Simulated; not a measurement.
# H₂S (singlet): one geometry, many settings at distance S1–H3 = 1.460 Å

What do other methods and options give for H₂S (singlet) at this geometry, and how long do they take?

The runs use an electronic-structure code, Gaussian basis; the settings change from run to run.

14 further runs of the same task are left out: 9 that didn't finish, 5 set aside as unsound or not needed. Runs told in other sessions of the task aren't counted.

**1. The system**

The geometry derives from a PBE0/def2-TZVP stationary point (not a proven minimum). One bond is set to the value named and the two fragments are kept rigid.

3 atoms, charge 0, spin multiplicity 1.

Atoms are counted from 1 here; the program's logs count them from 0.

Bond lengths: S1–H2 1.341 Å, S1–H3 1.460 Å. Angles: H2–S1–H3 92.3°.

**2. CCSD(T) on RHF/6-31++G****

Contents of in.yaml:

```yaml
crystal:
  periodic: [false, false, false]
  atoms:
    - {symbol: S, position_ang: [0.000000, -0.057393, -0.002534]}
    - {symbol: H, position_ang: [0.000000, 0.871758, -0.969736]}
    - {symbol: H, position_ang: [0.000000, 0.954060, 1.050349]}
basis:
  gaussian: {orbitals: "6-31++G**"}
magnetization: {spin_polarized: false}
correlation: {method: ccsd_t, electrons: outside_noble_gas, diis_vectors: 12}
scf: {lower_state_search: off}
```

Launch:

```console
> dft run in.yaml --threads 1 --pin off --events-out ev --progress --plain --max-ram 2393MiB
```

The log of the run:

```text
Functional definition: HF
  name "HF"
  cite "Fock, Z. Phys. 61, 126 (1930) doi:10.1007/BF01340294"
  parent pbe
  exchange = exact_x
  correlation = 0
these checks for a lower state are left out or cut short: stability, starts, cluster_reference, orbital_swaps, neighbouring_geometries, increment
310 factors; integrals over basis functions are off by at most 8.8e-4 eV
mean field evaluation 1: about -10847.6740 eV, gradient 1.2e1 eV
mean field evaluation 2: about -10847.6763 eV, gradient 1.2e1 eV
mean field evaluation 4: about -10848.3018 eV, gradient 1.1e0 eV
mean field evaluation 8: about -10848.3094 eV, gradient 2.8e-4 eV
mean field -10848.30943470 eV, -398.6680184770 hartree, gradient 7.0e-7 eV, S^2 0.000000; 0 other end points of the search recorded, 0 dependent functions left out
5 core orbitals not correlated: weight in the atoms' cores, before any rotation towards them, 1.000 or more for the frozen orbitals, at most 0.000 for the correlated occupied ones
reference -10848.30943470 eV, -398.6680184770 hartree; 4, 4 occupied and 26, 26 virtual orbitals, 310 factors
second order -3.72626247 eV of doubles, -0.00000000 eV of singles
cycle   1  -4.17302242 eV  change   -4.5e-1 eV  update   4.6e-2
cycle   2  -4.32904639 eV  change   -1.6e-1 eV  update   1.6e-2
cycle   3  -4.33716913 eV  change   -8.1e-3 eV  update   3.3e-3
cycle   4  -4.33717641 eV  change   -7.3e-6 eV  update   8.7e-4
cycle   5  -4.33695904 eV  change    2.2e-4 eV  update   3.0e-4
cycle   6  -4.33697109 eV  change   -1.2e-5 eV  update   9.2e-5
cycle   7  -4.33697740 eV  change   -6.3e-6 eV  update   2.4e-5
cycle   8  -4.33697349 eV  change    3.9e-6 eV  update   6.4e-6
perturbative correction -0.09735746 eV, -0.0035778205 hartree
Total energy: -10852.74376565 eV, -398.8309771336 hartree
Checks for a lower state left out: stability, starts, cluster_reference, orbital_swaps, neighbouring_geometries, increment
```

Run time: 0.33 s. Hardware: 1 thread of Arm Neoverse V1, shared host.

From the report: correlation -4.4343 eV; T1 0.008; largest double amplitude 0.04.

**3. BCCD on UHF/def2-TZVP**

Contents of in.yaml:

```yaml
crystal:
  periodic: [false, false, false]
  atoms:
    - {symbol: S, position_ang: [0.000000, -0.057393, -0.002534]}
    - {symbol: H, position_ang: [0.000000, 0.871758, -0.969736]}
    - {symbol: H, position_ang: [0.000000, 0.954060, 1.050349]}
basis:
  gaussian: {orbitals: def2-TZVP}
magnetization: {spin_polarized: true, initial_magnetization: 0}
hamiltonian: {pseudopotentials: {relativity: scalar}}
correlation: {method: bccd, electrons: outside_noble_gas}
```

Launched as before.

The log of the run, shortened:

```text
Functional definition: HF
  name "HF"
  cite "Fock, Z. Phys. 61, 126 (1930) doi:10.1007/BF01340294"
  parent pbe
[...]
319 factors; integrals over basis functions are off by at most 1.0e-3 eV
[...]
mean field -10875.37382819 eV, -399.6626165927 hartree, gradient 1.0e-6 eV, S^2 0.000000; 0 other end points of the search recorded, 0 dependent functions left out
5 core orbitals not correlated: weight in the atoms' cores, before any rotation towards them, 1.000 or more for the frozen orbitals, at most 0.000 for the correlated occupied ones
reference -10875.37382819 eV, -399.6626165927 hartree; 4, 4 occupied and 40, 40 virtual orbitals, 319 factors
second order -4.97369713 eV of doubles, -0.00000000 eV of singles
cycle   1  -5.49833493 eV  change   -5.2e-1 eV  update   5.1e-2
[...]
cycle   9  -5.68126351 eV  change    1.0e-6 eV  update   2.8e-6
Total energy: -10881.05509169 eV, -399.8713991757 hartree
Relativity: scalar
```

Wall time 1 s (1 thread of Arm Neoverse V1, shared host).

From the report: ⟨S²⟩ of the determinant 0.000 (pure singlet: 0.00); correlation -5.6813 eV; largest double amplitude 0.05.

**4. CCSD/def2-SVP**

Contents of in.yaml:

```yaml
crystal:
  periodic: [false, false, false]
  atoms:
    - {symbol: S, position_ang: [0.000000, -0.057393, -0.002534]}
    - {symbol: H, position_ang: [0.000000, 0.871758, -0.969736]}
    - {symbol: H, position_ang: [0.000000, 0.954060, 1.050349]}
basis:
  gaussian: {orbitals: def2-SVP, fitting: {mean_field: def2-universal-jkfit}}
magnetization: {spin_polarized: true, initial_magnetization: 0}
hamiltonian: {xc: {name: PBE}}
correlation: {method: ccsd, electrons: outside_noble_gas, diis_vectors: 1}
accuracy: high
```

Launched as before.

The log of the run, shortened:

```text
Functional definition: PBE
  name "PBE"
  cite "Perdew, Burke & Ernzerhof, Phys. Rev. Lett. 77, 3865 (1996) doi:10.1103/PhysRevLett.77.3865"
  parent pbe
[...]
164 factors; integrals over basis functions are off by at most 4.4e-1 eV
[...]
mean field -10859.50986691 eV, -399.0796267688 hartree, gradient 1.6e-8 eV, S^2 0.000000; 0 other end points of the search recorded, 0 dependent functions left out
5 core orbitals not correlated: weight in the atoms' cores, before any rotation towards them, 1.000 or more for the frozen orbitals, at most 0.000 for the correlated occupied ones
reference -10845.15566310 eV, -398.5521195083 hartree; 4, 4 occupied and 19, 19 virtual orbitals, 164 factors
second order -4.00864851 eV of doubles, -0.11085022 eV of singles
cycle   1  -4.51051916 eV  change   -3.9e-1 eV  update   4.3e-2
[...]
cycle  18  -4.65708175 eV  change   4.3e-10 eV  update  8.1e-10
Total energy: -10849.81274485 eV, -398.7232641060 hartree
```

Wall time 1.4 s (1 thread of Arm Neoverse V1, shared host).

From the report: ⟨S²⟩ of the determinant 0.000 (pure singlet: 0.00); correlation -4.6571 eV; T1 0.010; largest double amplitude 0.05. The orbitals are Kohn-Sham ones, so correlation energy and T1 don't compare with those on Hartree-Fock orbitals.

**5. CCSDT(Q)/B on RHF/6-31G**

Contents of in.yaml:

```yaml
crystal:
  periodic: [false, false, false]
  atoms:
    - {symbol: S, position_ang: [0.000000, -0.057393, -0.002534]}
    - {symbol: H, position_ang: [0.000000, 0.871758, -0.969736]}
    - {symbol: H, position_ang: [0.000000, 0.954060, 1.050349]}
basis:
  gaussian: {orbitals: 6-31G}
magnetization: {spin_polarized: false}
correlation: {method: ccsdt_q_b, electrons: valence}
scf: {lower_state_search: full}
output: {forces: true}
```

Launched as before.

The log of the run, shortened:

```text
Functional definition: HF
  name "HF"
  cite "Fock, Z. Phys. 61, 126 (1930) doi:10.1007/BF01340294"
  parent pbe
[...]
333 factors; integrals over basis functions are off by at most 6.4e-8 eV
[...]
mean field -10847.07300967 eV, -398.6225806953 hartree, gradient 1.0e-6 eV, S^2 0.000000; 1 other end points of the search recorded, 0 dependent functions left out
5 core orbitals not correlated: weight in the atoms' cores, before any rotation towards them, 1.000 or more for the frozen orbitals, at most 0.000 for the correlated occupied ones
reference -10847.07300967 eV, -398.6225806953 hartree; 4, 4 occupied and 8, 8 virtual orbitals, 333 factors
second order -1.64730260 eV of doubles, -0.00000000 eV of singles
cycle   1  -1.95106788 eV  change   -3.0e-1 eV  update   4.6e-2
[...]
cycle  10  -2.11669261 eV  change   -4.8e-8 eV  update   3.0e-7
perturbative correction -0.00205154 eV, -0.0000753926 hartree
[...]
Total energy: -10849.19175382 eV, -398.7004431067 hartree
Atom 0 at     0.000000    -0.057393    -0.002534 Å, force     0.000000     0.250486     1.743932 eV/Å
Atom 1 at     0.000000     0.871758    -0.969736 Å, force    -0.000000     0.705830    -0.903197 eV/Å
Atom 2 at     0.000000     0.954060     1.050349 Å, force     0.000000    -0.956317    -0.840734 eV/Å
Dipole moment:    -0.000000     0.350814    -0.019956 e Å
```

It took 1.1 s on 1 thread of Arm Neoverse V1, shared host.

From the report: correlation -2.1187 eV; T1 0.007; largest double amplitude 0.07.

**6. CISD/cc-pVTZ-DK**

Contents of in.yaml:

```yaml
crystal:
  periodic: [false, false, false]
  atoms:
    - {symbol: S, position_ang: [0.000000, -0.057393, -0.002534]}
    - {symbol: H, position_ang: [0.000000, 0.871758, -0.969736]}
    - {symbol: H, position_ang: [0.000000, 0.954060, 1.050349]}
basis:
  gaussian: {orbitals: cc-pVTZ-DK}
correlation: {active_space: {ras: {orbitals: [4, 0, 53], electrons: 8, max_holes: 2, max_particles: 2}, fixed_orbitals: true}}
```

Launched as before.

The log of the run:

```text
Functional definition: HF
  name "HF"
  cite "Fock, Z. Phys. 61, 126 (1930) doi:10.1007/BF01340294"
  parent pbe
  exchange = exact_x
  correlation = 0
341 factors; integrals over basis functions are off by at most 9.5e-4 eV
mean field evaluation 1: about -10878.1565 eV, gradient 1.1e1 eV
mean field evaluation 2: about -10878.1577 eV, gradient 1.1e1 eV
mean field evaluation 4: about -10878.7211 eV, gradient 1.3e0 eV
mean field evaluation 8: about -10878.7340 eV, gradient 8.3e-4 eV
mean field -10878.73402694 eV, -399.7861016193 hartree, gradient 5.1e-6 eV, S^2 0.000000; 0 other end points of the search recorded, 0 dependent functions left out
reference -10878.73402694 eV, -399.7861016193 hartree; 9, 9 occupied and 53, 53 virtual orbitals, 341 factors
state -10884.29533721 eV, -399.9904760023 hartree
Total energy: -10884.29533721 eV, -399.9904760023 hartree
Relativity: scalar
```

Wall time 1.5 s (1 thread of Arm Neoverse V1, shared host).

From the report: 31,713 determinants.

**7. CASSCF(2,10)/6-31G***

Contents of in.yaml:

```yaml
crystal:
  periodic: [false, false, false]
  atoms:
    - {symbol: S, position_ang: [0.000000, -0.057393, -0.002534]}
    - {symbol: H, position_ang: [0.000000, 0.871758, -0.969736]}
    - {symbol: H, position_ang: [0.000000, 0.954060, 1.050349]}
basis:
  gaussian: {orbitals: "6-31G*"}
correlation: {active_space: {window: {electrons: 2, orbitals: 10}}}
output: {forces: true}
```

Same command.

The log of the run, shortened:

```text
Functional definition: HF
  name "HF"
  cite "Fock, Z. Phys. 61, 126 (1930) doi:10.1007/BF01340294"
  parent pbe
[...]
230 factors; integrals over basis functions are off by at most 6.9e-4 eV
[...]
mean field -10848.06728293 eV, -398.6591195635 hartree, gradient 2.8e-6 eV, S^2 0.000000; 0 other end points of the search recorded, 0 dependent functions left out
reference -10848.06728293 eV, -398.6591195635 hartree; 9, 9 occupied and 14, 14 virtual orbitals, 230 factors
state -10848.73846079 eV, -398.6837848950 hartree
[...]
Total energy: -10848.73846079 eV, -398.6837848950 hartree
Atom 0 at     0.000000    -0.057393    -0.002534 Å, force     0.000002     1.938583     1.313573 eV/Å
Atom 1 at     0.000000     0.871758    -0.969736 Å, force     0.000000    -0.342428     0.252072 eV/Å
Atom 2 at     0.000000     0.954060     1.050349 Å, force    -0.000002    -1.596156    -1.565646 eV/Å
Dipole moment:    -0.000000     0.283065    -0.012956 e Å
```

Run time: 4.9 s. Hardware: 1 thread of Arm Neoverse V1, shared host.

From the report: 100 determinants; active occupations 1.96, 0.03, 0.00, 0.00, 0.00, 0.00, 0.00, 0.00, 0.00, 0.00.

**8. All runs side by side**

Where basis and cores are those of an earlier FCI/6-31G run (-10849.1920 eV), and the records show the same count of frozen orbitals and kind of state, the miss against it is given; a blank cell means that this couldn't be shown.

```tsv
level	correlated	functions	energy (eV)	from FCI (meV)	time
CCSD(T) on RHF/6-31++G**	outside noble gas	35	-10852.7438		0.33 s
BCCD on UHF/def2-TZVP (relativity set)	outside noble gas	49	-10881.0551		1 s
CCSD/def2-SVP (on PBE orbitals)	outside noble gas	28	-10849.8127		1.4 s
CCSDT(Q)/B on RHF/6-31G	valence	17	-10849.1918	0.3	1.1 s
CISD/cc-pVTZ-DK	valence	62	-10884.2953		1.5 s
CASSCF(2,10)/6-31G*		23	-10848.7385		4.9 s
```

**9. Results**

```
quantity                             value
    runs                                 6
quickest  CCSD(T) on RHF/6-31++G**, 0.33 s
 slowest        CASSCF(2,10)/6-31G*, 4.9 s
```

**Reading.** Total energies in different bases, with other cores or another treatment of relativity can't be set against each other. CASSCF(2,10)/6-31G* took 15 times as long as CCSD(T) on RHF/6-31++G**; the jobs differ in more than the method.
